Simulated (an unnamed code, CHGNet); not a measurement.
# Formation enthalpy of tetradymite Bi₂Se₃: levels of theory against measurement

Reference value: -0.291 ± 0.007 eV/atom (measured, 298 K, copied from a table, unchecked, not corrected to a static lattice; as tabulated in Wang et al. (2021), doi:10.1038/s41598-021-94550-5).

Task: What do CHGNet-r²SCAN, LDA, PBE, PBEsol, PBE-D3(BJ), PBE-D4, r²SCAN, HSE06, PBE0 give, and how far is each from the reference?

Result: 
```csv
level (code),value (eV/atom),difference (eV/atom)
CHGNet-r²SCAN,-0.452,-0.161
LDA (unnamed code),-0.366,-0.075
PBE (unnamed code),-0.392,-0.101
PBEsol (unnamed code),-0.379,-0.088
PBE-D3(BJ) (unnamed code),-0.402,-0.111
PBE-D4 (unnamed code),-0.403,-0.112
r²SCAN (unnamed code),-0.431,-0.140
HSE06 (unnamed code),-0.390,-0.099
PBE0 (unnamed code),-0.395,-0.104
```

Once the reference is moved by up to 0.100 eV/atom (a margin picked here for doubts on the reference and the settings, and for temperature and zero-point motion) and values within 0.010 eV/atom count as equal, the nearest can be LDA (-0.075 eV/atom), PBEsol (-0.088 eV/atom), HSE06 (-0.099 eV/atom), PBE (-0.101 eV/atom) or PBE0 (-0.104 eV/atom). Farthest off among them: CHGNet-r²SCAN (-0.161 eV/atom).

The measured value isn't corrected to a static lattice, so vibrations enter the comparison.  Density-functional levels without +SOC have no spin–orbit coupling, which shifts binding energies of heavy elements. LDA: LDA has no dispersion term either, though it tends to give short spacings of layers, chains or molecules. PBE, PBEsol, r²SCAN, HSE06, PBE0: the cell comes from a level without a dispersion term, which matters for the spacing of layers, chains or molecules. HSE06, PBE0: exact exchange on metals is sensitive to the k mesh and can open a false gap. HSE06, PBE0: the run warned that the count of filled bands differs between k points. Values are at the level's own equilibrium cell; PBE0 at the r²SCAN cell. The unnamed code's density-functional and Hartree–Fock values are scalar-relativistic unless marked +SOC, with PAW data made under PBE.

Machine-learned potentials (CHGNet-r²SCAN) are trained on DFT data: a solid inside that data is no test of them.

Differences are worked out from the printed values.

The unnamed code is a quantum-chemistry and plane-wave program.
